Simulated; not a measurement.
Q: WSe2 in space group P6_3/mmc (No. 194; W on 2c, Se on 4f) is relaxed with DFT-PBE with PAW potentials. What lattice parameters of the conventional cell result?

A: a = 3.321 Å, c = 15.271 Å.

Q: Give the free coordinates with the occupied sites.

A: In one choice of origin and axes:

| atom | site | symmetry | x | y | z |
|---|---|---|---|---|---|
| W | 2c | -6m2 | 0.3333 | 0.6667 | 0.2500 |
| Se | 4f | 3m. | 0.6667 | 0.3333 | 0.1401 |

Q: Is it a metal or does it have a gap at this level?

A: A gap of 1.47 eV, indirect.

Measured, for comparison: gap (eV) 1.20 [bulk 2H; room temperature; as given in Carlos M. O. Bastos, Rafael Besse, Juarez L. F. Da Silva et al., Physical Review Materials (2019), arXiv:1903.08112] against 1.47 (no spin–orbit coupling); a (Å) 3.282 [room temperature; 300 K; as given in arXiv:1605.07067] against 3.321; c (Å) 12.960 [room temperature; 300 K; as given in arXiv:1605.07067] against 15.271 (so far off that another phase or state, or a fault of the measured value, is possible). The calculation is for a static lattice.

The PBE relaxation kept the symmetry of its start. The run is not spin-polarised. The volume lies over 15 % above that of the usual cell of this phase: another minimum, or an error of the functional. A crystal of weakly bound layers computed without a dispersion correction: the cell and the soft elastic constants depend strongly on that. Spin–orbit coupling is left out wherever it is not named.

Potentials: the later of the program's two PAW sets.
